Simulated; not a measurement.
System: HO, charge 0, multiplicity 2. SMILES: [OH]
Geometry: optimised at B3LYP-D3(BJ)/def2-TZVP.

B3LYP/6-311+G** beside other levels, property by property. Terms: 6-311+G** with 5d; each state is the SCF solution reached for its charge and spin; no spin-orbit coupling; atomisation electronic, to ground-state atoms; non-relativistic; frozen cores in correlated levels; UHF or UKS for open shells. CBS marks a two-point X^-3 extrapolation of the correlation energy; Hartree-Fock from the larger set (for Q and 5 zeta extrapolated as (X+1)exp(-9√X)). First-principles rows: single points at B3LYP-D3(BJ) geometries, with unscaled harmonic terms from B3LYP/6-31G* at its own minima, enthalpies of formation by atomisation with measured atoms. Sets without +, aug- or the D of def2-TZVPD hold no diffuse functions, which anions need.

Measured values: G2/97 table in ASE (Curtiss et al.), the entry of HO doubted and unchecked; they hold spin-orbit and core effects, anharmonicity. Coupled cluster is a level with limits of its own, used here on species with T1 under 0.025 (0.045 for open shells) and stable references: (a) CCSD(T)/CBS(aug-cc-pVTZ,aug-cc-pVQZ); (b) CCSD(T)/CBS(cc-pVQZ,cc-pV5Z).

| property | B3LYP/6-311+G** | B3LYP/STO-3G | PBE0/def2-TZVPD | wB97M-V/def2-TZVPD | to compare with |
|---|---|---|---|---|---|
| enthalpy of formation at 298 K (kcal/mol) | 9.0 | 17.4 | 10.9 | 9.0 | 9.4 measured |
| atomisation energy (kcal/mol) | 106.9 | 98.5 | 105.0 | 106.8 | 107.1 coupled cluster (b) |
| vertical electron affinity to the singlet (eV) | 1.77 | -7.09 | 1.60 | 1.73 | 1.83 coupled cluster (a) |
| vertical ionisation energy to the triplet (eV) | 13.32 | 10.48 | 13.07 | 13.09 | 13.09 coupled cluster (a) |

As the rows show:
- enthalpy of formation at 298 K: B3LYP/6-311+G** lies 0.4 kcal/mol below the measured value.
- atomisation energy: B3LYP/6-311+G** lies 0.2 kcal/mol below coupled cluster.
- vertical electron affinity to the singlet: B3LYP/6-311+G** lies 0.06 eV below coupled cluster.
- vertical ionisation energy to the triplet: B3LYP/6-311+G** lies 0.23 eV above coupled cluster.

The properties are those with a value to compare with, at most eight drawn at random. No case is left out for the size of its miss. Left out are saddle points of the reference geometry, anions that the best level run finds unbound, excited spin states, species near biochemistry, cases with under five habitual levels, runs that failed or whose electronic state is in doubt, and table entries that another table contradicts.
